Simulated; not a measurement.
# B₂+ (quartet): wave-function methods side by side at distance B1–B2 = 1.479 Å, cc-pVTZ

Aim: climb from Hartree-Fock through coupled cluster and multireference methods for B₂+ (quartet) at one geometry and basis, and see what each rung misses.

Program: an electronic-structure code, Gaussian basis. Level of theory: cc-pVTZ, core rule «outside noble gas», up to 2 orbitals frozen. These are calculated values, not measurements.

Plan: UHF; CCSD(T) on ROHF; CCSD(T) on UHF; BCCD(T) on ROHF; CISD as a restricted active space (open shells left free, so some higher excitations enter); CCSDT(Q) on ROHF; CCSDT(Q) on UHF; CASSCF and MRCISD+Q, 5 electrons in 5 orbitals; CASSCF and NEVPT2, 5 electrons in 5 orbitals; CASSCF and MRCISD+Q, 5 electrons in 8 orbitals; CASSCF and NEVPT2, 5 electrons in 8 orbitals; Full CI.

29 further runs of the same task are left out: 8 for a known fault of the program, 15 that didn't finish, 6 set aside as unsound or not needed. Runs told in other sessions of the task aren't counted.

### Step 1. What is computed

The geometry derives from a PBE0/def2-TZVP stationary point (not a proven minimum). One bond is set to the value named and the two fragments are kept rigid.

2 atoms, charge 1, spin multiplicity 4.

Atoms are counted from 1 here; the program's logs count them from 0.

Bond lengths: B1–B2 1.479 Å.

In the tables R marks a restricted open-shell determinant and U an unrestricted one; 'pair' is the active space of 5 electrons in 5 orbitals; 'valence' is the active space of 5 electrons in 8 orbitals; energies count from the table's Hartree-Fock row.

### Step 2. UHF

in.yaml

```yaml
crystal:
  periodic: [false, false, false]
  atoms:
    - {symbol: B, position_ang: [0.000000, 0.000000, 0.000000]}
    - {symbol: B, position_ang: [0.000000, 0.000000, 1.479000]}
basis:
  gaussian: {orbitals: cc-pVTZ}
total_charge: 1
magnetization: {spin_polarized: true, initial_magnetization: 3}
hamiltonian: {xc: hf}
output: {orbitals: {seedname: orbitals}}
```

Run with:

```sh
dft run in.yaml --threads 1 --pin off --events-out ev --progress --plain --max-ram 2393MiB
```

The log of the run:

```text
Functional definition: HF
  name "HF"
  cite "Fock, Z. Phys. 61, 126 (1930) doi:10.1007/BF01340294"
  parent pbe
  exchange = exact_x
  correlation = 0
506 factors; their error is unknown
mean field evaluation 1: about -1327.2314 eV, gradient 8.3e0 eV
mean field evaluation 2: about -1327.6116 eV, gradient 2.3e0 eV
mean field evaluation 4: about -1327.7204 eV, gradient 4.0e-1 eV
mean field evaluation 8: about -1327.7580 eV, gradient 1.3e-3 eV
mean field evaluation 16: about -1328.3465 eV, gradient 1.8e0 eV
mean field evaluation 32: about -1327.7248 eV, gradient 8.5e-4 eV
mean field evaluation 64: about -1328.7533 eV, gradient 1.9e-1 eV
mean field -1328.78068143 eV, -48.8317893628 hartree, gradient 2.2e-5 eV, S^2 3.753394; 3 other end points of the search recorded, 0 dependent functions left out
reference -1328.78068143 eV, -48.8317893628 hartree; 6, 3 occupied and 54, 57 virtual orbitals, 506 factors
Total energy: -1328.78068143 eV, -48.8317893628 hartree
```

It took 0.42 s on 1 thread of Arm Neoverse V1, shared host.

From the report: ⟨S²⟩ of the determinant 3.753 (pure quartet: 3.75).

### Step 3. CCSD(T) on ROHF

in.yaml

```yaml
crystal:
  periodic: [false, false, false]
  atoms:
    - {symbol: B, position_ang: [0.000000, 0.000000, 0.000000]}
    - {symbol: B, position_ang: [0.000000, 0.000000, 1.479000]}
basis:
  gaussian: {orbitals: cc-pVTZ}
total_charge: 1
magnetization: {spin_polarized: false, initial_magnetization: 3}
correlation: {method: ccsd_t, electrons: outside_noble_gas}
output: {forces: true}
```

Same command.

The log of the run, shortened:

```text
Functional definition: HF
  name "HF"
  cite "Fock, Z. Phys. 61, 126 (1930) doi:10.1007/BF01340294"
  parent pbe
[...]
360 factors; integrals over basis functions are off by at most 8.8e-4 eV
[...]
mean field -1328.73484957 eV, -48.8301050728 hartree, gradient 3.7e-7 eV, S^2 3.750000; 10 other end points of the search recorded, 0 dependent functions left out
[...]
determinant -1328.73484957 eV, -48.8301050728 hartree, with singles and doubles -1331.04331422 eV, -48.9149395841 hartree
determinant -1327.36493838 eV, -48.7797617652 hartree, with singles and doubles -1330.80652084 eV, -48.9062375876 hartree
determinant -1328.73484957 eV, -48.8301050728 hartree, with singles and doubles -1331.02341436 eV, -48.9142082778 hartree
determinant -1327.36493838 eV, -48.7797617652 hartree, with singles and doubles -1330.74342870 eV, -48.9039189944 hartree
determinant -1328.73484957 eV, -48.8301050728 hartree, with singles and doubles -1331.02360882 eV, -48.9142154238 hartree
determinant -1327.36493838 eV, -48.7797617652 hartree, with singles and doubles -1330.74344794 eV, -48.9039197014 hartree
2 core orbitals not correlated: weight in the atoms' cores, before any rotation towards them, 1.000 or more for the frozen orbitals, at most 0.000 for the correlated occupied ones
reference -1328.73484957 eV, -48.8301050728 hartree; 4, 1 occupied and 54, 57 virtual orbitals, 360 factors
second order -1.75154373 eV of doubles, -0.03066654 eV of singles
cycle   1  -2.28876087 eV  change   -1.6e-6 eV  update   1.6e-6
[...]
cycle   3  -2.28876120 eV  change    3.1e-7 eV  update   2.9e-7
perturbative correction -0.07119701 eV, -0.0026164419 hartree
[...]
Total energy: -1331.09480778 eV, -48.9168319374 hartree
Atom 0 at     0.000000     0.000000     0.000000 Å, force    -0.000000    -0.000000    -5.285263 eV/Å
Atom 1 at     0.000000     0.000000     1.479000 Å, force     0.000000     0.000000     5.285263 eV/Å
Dipole moment:     0.000000    -0.000000     0.000000 e Å
```

Run time: 6 s. Hardware: 1 thread of Arm Neoverse V1, shared host.

From the report: correlation -2.3600 eV; T1 0.019; largest double amplitude 0.08.

### Step 4. CCSD(T) on UHF

in.yaml, as its differences from that of step 3:

```diff
@@ -8,3 +8,3 @@
 total_charge: 1
-magnetization: {spin_polarized: false, initial_magnetization: 3}
+magnetization: {spin_polarized: true, initial_magnetization: 3}
 correlation: {method: ccsd_t, electrons: outside_noble_gas}
```

Same command.

The log of the run, shortened:

```text
Functional definition: HF
  name "HF"
  cite "Fock, Z. Phys. 61, 126 (1930) doi:10.1007/BF01340294"
  parent pbe
[...]
360 factors; integrals over basis functions are off by at most 8.8e-4 eV
[...]
mean field -1328.78068470 eV, -48.8317894830 hartree, gradient 1.3e-6 eV, S^2 3.753394; 10 other end points of the search recorded, 0 dependent functions left out
determinant -1328.78068470 eV, -48.8317894830 hartree, with singles and doubles -1331.04236271 eV, -48.9149046166 hartree
determinant -1327.75799322 eV, -48.7942062642 hartree, with singles and doubles -1330.78851806 eV, -48.9055759980 hartree
determinant -1328.78068470 eV, -48.8317894830 hartree, with singles and doubles -1331.02570597 eV, -48.9142924927 hartree
determinant -1327.75799322 eV, -48.7942062642 hartree, with singles and doubles -1330.75964641 eV, -48.9045149842 hartree
2 core orbitals not correlated: weight in the atoms' cores, before any rotation towards them, 1.000 or more for the frozen orbitals, at most 0.000 for the correlated occupied ones
reference -1328.78068470 eV, -48.8317894830 hartree; 4, 1 occupied and 54, 57 virtual orbitals, 360 factors
second order -1.73891682 eV of doubles, -0.00000000 eV of singles
cycle   1  -2.24502169 eV  change   -4.2e-7 eV  update   1.6e-6
[...]
cycle   3  -2.24502212 eV  change    8.3e-8 eV  update   2.8e-7
perturbative correction -0.06998915 eV, -0.0025720537 hartree
[...]
Total energy: -1331.09569598 eV, -48.9168645781 hartree
Atom 0 at     0.000000     0.000000     0.000000 Å, force     0.000000    -0.000000    -5.284239 eV/Å
Atom 1 at     0.000000     0.000000     1.479000 Å, force    -0.000000    -0.000000     5.284239 eV/Å
Dipole moment:    -0.000000     0.000000    -0.000000 e Å
```

Wall time 5.5 s (1 thread of Arm Neoverse V1, shared host).

From the report: ⟨S²⟩ of the determinant 3.753 (pure quartet: 3.75); correlation -2.3150 eV; T1 0.014; largest double amplitude 0.08.

### Step 5. BCCD(T) on ROHF

in.yaml

```yaml
crystal:
  periodic: [false, false, false]
  atoms:
    - {symbol: B, position_ang: [0.000000, 0.000000, 0.000000]}
    - {symbol: B, position_ang: [0.000000, 0.000000, 1.479000]}
basis:
  gaussian: {orbitals: cc-pVTZ}
total_charge: 1
magnetization: {spin_polarized: false, initial_magnetization: 3}
correlation: {method: bccd_t, electrons: outside_noble_gas}
```

Same command.

The log of the run, shortened:

```text
Functional definition: HF
  name "HF"
  cite "Fock, Z. Phys. 61, 126 (1930) doi:10.1007/BF01340294"
  parent pbe
[...]
360 factors; integrals over basis functions are off by at most 8.8e-4 eV
[...]
mean field -1328.73484957 eV, -48.8301050728 hartree, gradient 3.7e-7 eV, S^2 3.750000; 10 other end points of the search recorded, 0 dependent functions left out
[...]
determinant -1328.73484957 eV, -48.8301050728 hartree, with singles and doubles -1331.04331422 eV, -48.9149395841 hartree
determinant -1327.36493838 eV, -48.7797617652 hartree, with singles and doubles -1330.80652084 eV, -48.9062375876 hartree
determinant -1328.73484957 eV, -48.8301050728 hartree, with singles and doubles -1331.02341436 eV, -48.9142082778 hartree
determinant -1327.36493838 eV, -48.7797617652 hartree, with singles and doubles -1330.74342870 eV, -48.9039189944 hartree
determinant -1328.73484957 eV, -48.8301050728 hartree, with singles and doubles -1331.02360882 eV, -48.9142154238 hartree
determinant -1327.36493838 eV, -48.7797617652 hartree, with singles and doubles -1330.74344794 eV, -48.9039197014 hartree
2 core orbitals not correlated: weight in the atoms' cores, before any rotation towards them, 1.000 or more for the frozen orbitals, at most 0.000 for the correlated occupied ones
reference -1328.73484957 eV, -48.8301050728 hartree; 4, 1 occupied and 54, 57 virtual orbitals, 360 factors
second order -1.75154373 eV of doubles, -0.03066654 eV of singles
cycle   1  -2.28928194 eV  change   -5.2e-4 eV  update   1.7e-3
[...]
cycle   6  -2.28862065 eV  change   -4.0e-6 eV  update   5.2e-6
perturbative correction -0.07151853 eV, -0.0026282576 hartree
Total energy: -1331.09498875 eV, -48.9168385880 hartree
```

Wall time 3.9 s (1 thread of Arm Neoverse V1, shared host).

From the report: correlation -2.3601 eV; largest double amplitude 0.08.

### Step 6. CISD as a restricted active space (open shells left free, so some higher excitations enter)

in.yaml, as its differences from that of step 5:

```diff
@@ -9,2 +9,2 @@
 magnetization: {spin_polarized: false, initial_magnetization: 3}
-correlation: {method: bccd_t, electrons: outside_noble_gas}
+correlation: {active_space: {ras: {orbitals: [1, 3, 54], electrons: 5, max_holes: 2, max_particles: 2}, fixed_orbitals: true}}
```

The command is unchanged.

The log of the run:

```text
Functional definition: HF
  name "HF"
  cite "Fock, Z. Phys. 61, 126 (1930) doi:10.1007/BF01340294"
  parent pbe
  exchange = exact_x
  correlation = 0
360 factors; integrals over basis functions are off by at most 8.8e-4 eV
mean field evaluation 1: about -1327.0909 eV, gradient 8.5e0 eV
mean field evaluation 2: about -1327.0986 eV, gradient 8.5e0 eV
mean field evaluation 4: about -1327.3626 eV, gradient 5.0e-1 eV
mean field evaluation 8: about -1327.3649 eV, gradient 1.3e-4 eV
mean field evaluation 16: about -1328.6632 eV, gradient 2.1e0 eV
mean field evaluation 32: about -1327.0909 eV, gradient 8.5e0 eV
mean field evaluation 64: about -1328.7348 eV, gradient 6.2e-2 eV
mean field -1328.73484957 eV, -48.8301050728 hartree, gradient 3.7e-7 eV, S^2 3.750000; 9 other end points of the search recorded, 0 dependent functions left out
reference -1328.73484957 eV, -48.8301050728 hartree; 6, 3 occupied and 54, 57 virtual orbitals, 360 factors
state -1331.01946942 eV, -48.9140633036 hartree
Total energy: -1331.01946942 eV, -48.9140633036 hartree
```

Run time: 2.5 s. Hardware: 1 thread of Arm Neoverse V1, shared host.

From the report: 6,282 determinants.

### Step 7. CCSDT(Q) on ROHF

in.yaml, as its differences from that of step 6:

```diff
@@ -9,2 +9,2 @@
 magnetization: {spin_polarized: false, initial_magnetization: 3}
-correlation: {active_space: {ras: {orbitals: [1, 3, 54], electrons: 5, max_holes: 2, max_particles: 2}, fixed_orbitals: true}}
+correlation: {method: ccsdt_q, electrons: outside_noble_gas}
```

Same command.

The log of the run, shortened:

```text
Functional definition: HF
  name "HF"
  cite "Fock, Z. Phys. 61, 126 (1930) doi:10.1007/BF01340294"
  parent pbe
[...]
693 factors; integrals over basis functions are off by at most 1.4e-7 eV
[...]
mean field -1328.73485945 eV, -48.8301054360 hartree, gradient 4.4e-7 eV, S^2 3.750000; 11 other end points of the search recorded, 0 dependent functions left out
[...]
determinant -1328.73485945 eV, -48.8301054360 hartree, with singles and doubles -1331.04332717 eV, -48.9149400598 hartree
determinant -1327.36494938 eV, -48.7797621694 hartree, with singles and doubles -1330.80653463 eV, -48.9062380946 hartree
determinant -1328.73485945 eV, -48.8301054360 hartree, with singles and doubles -1331.02342010 eV, -48.9142084886 hartree
determinant -1327.36494938 eV, -48.7797621694 hartree, with singles and doubles -1330.74343741 eV, -48.9039193143 hartree
determinant -1328.73485945 eV, -48.8301054360 hartree, with singles and doubles -1331.02361473 eV, -48.9142156410 hartree
determinant -1327.36494938 eV, -48.7797621694 hartree, with singles and doubles -1330.74345618 eV, -48.9039200045 hartree
2 core orbitals not correlated: weight in the atoms' cores, before any rotation towards them, 1.000 or more for the frozen orbitals, at most 0.000 for the correlated occupied ones
reference -1328.73485945 eV, -48.8301054360 hartree; 4, 1 occupied and 54, 57 virtual orbitals, 693 factors
second order -1.75154842 eV of doubles, -0.03066667 eV of singles
cycle   1  -2.11993952 eV  change   -3.4e-1 eV  update   5.1e-2
[...]
cycle  15  -2.37958909 eV  change   -2.8e-7 eV  update   2.4e-7
perturbative correction -0.00178655 eV, -0.0000656544 hartree
Total energy: -1331.11623508 eV, -48.9176193763 hartree
```

It took 23 s on 1 thread of Arm Neoverse V1, shared host; peak memory 0.36 GiB.

From the report: correlation -2.3814 eV; T1 0.020; largest double amplitude 0.08.

(Continued in part 2 of 2.)
